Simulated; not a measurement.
## Data sheet: Zr (DFT)

Zr:
```
Zr
1.0
    3.18297     0.00000     0.00000
   -1.59149     2.75653     0.00000
    0.00000     0.00000     5.11557
Zr
2
Cartesian
  0.00000   1.83769   3.83668
  1.59149   0.91884   1.27889
```

Space group P6_3/mmc (No. 194), hcp (Mg type); conventional cell a = b = 3.1830 Å, c = 5.1156 Å, α = β = 90.00°, γ = 120.00°.

Method: PBE+D3(BJ) (plane waves, PAW). Structure relaxed to zero pressure with the same functional. Other levels are named where they apply.

**Cell and energy**

- Volume per atom: 22.44 Å³
- Density: 6.75 g/cm³

**Electronic structure**

Electronic character: metallic (no gap)
Density of states at the Fermi level: 0.89 states/eV per atom (mean over ±0.08 eV)

**Mechanics**

Bulk modulus (Birch–Murnaghan fit): 970 kbar
Pressure derivative B′: 2.9

Measured values beside these (the calculation is for a static lattice, so differences also hold thermal and zero-point effects unless the basis says static lattice):

```tsv
quantity	measured	PBE+D3(BJ)	basis and source
V (Å³/atom)	23.18	22.44	static lattice; 0 K; as given in K. Lejaeghere, V. Van Speybroeck, G. Van Oost et al., Critical reviews in solid state and materials sciences (2013), arXiv:1204.2733
B₀ (GPa)	95.9	97.0	static lattice; 0 K; zero-point energy and finite temperature contributions removed; sources disagree; as given in Vázquez-Parga, Fernández-Martínez, Viñes, J. Chem. Theory Comput. (2023), doi:10.1021/acs.jctc.3c00612
```

Symmetry was held in the PBE+D3(BJ) relaxation. The run is not spin-polarised. The pairwise dispersion correction was not fitted to metals. Axis ratios of metals converge slowly with the k-mesh, so a and c are less sure than the volume. Spin–orbit coupling is left out wherever it is not named.

Potentials: the later of the program's two PAW sets.
